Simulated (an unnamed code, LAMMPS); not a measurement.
**Bulk modulus B0 of fcc Ir: levels of theory against measurement**

Reference value: 365 GPa (measured, corrected for temperature and zero-point phonon effects; as tabulated in Levämäki et al. (2014), arXiv:1402.3671).

**Question.** What do Lennard-Jones uff-vdw, LDA, PBE, PBEsol, PBEsol+SOC, r²SCAN, r²SCAN+SOC, HSE06, PBE0 give, and how far is each from the reference?

**Answer.** 
```csv
level (code),value (GPa),cell (Å³/atom),error (%)
Lennard-Jones uff-vdw (LAMMPS),2.3,14.86,-99
LDA (unnamed code),405,13.84,+11.0
PBE (unnamed code),347,14.50,-4.9
PBEsol (unnamed code),386,14.05,+5.8
PBEsol+SOC (unnamed code),380,14.07,+4.1
r²SCAN (unnamed code),377,14.20,+3.3
r²SCAN+SOC (unnamed code),371,14.22,+1.6
HSE06 (unnamed code),397,13.99,+8.8
PBE0 (unnamed code),397,14.00,+8.8
```

Leaving aside Lennard-Jones uff-vdw, which can be fitted to such values or carry a doubt: Nearest, and too close to rank with a margin of 1.7 % (twice that across the reference) picked here for doubts on the reference and the settings: r²SCAN+SOC (+1.6 %), r²SCAN (+3.3 %), PBE (-4.9 %). Farthest off: LDA (+11.0 %). Within 10 %: PBE, PBEsol, PBEsol+SOC, r²SCAN, r²SCAN+SOC, HSE06, PBE0. The lowest first-principles rung that does so: DFT without exact exchange (PBE, PBEsol, PBEsol+SOC, r²SCAN, r²SCAN+SOC).

Density-functional levels without +SOC have no spin–orbit coupling. Lennard-Jones uff-vdw: this is a force field's van der Waals term alone, without bonds or charges. Each level is taken at its own relaxed cell. Cutoffs and k meshes differ between the levels. The unnamed code's density-functional and Hartree–Fock values are scalar-relativistic unless marked +SOC, with PAW data made under PBE.

Differences are worked out from the printed values.

The unnamed code is a first-principles code.
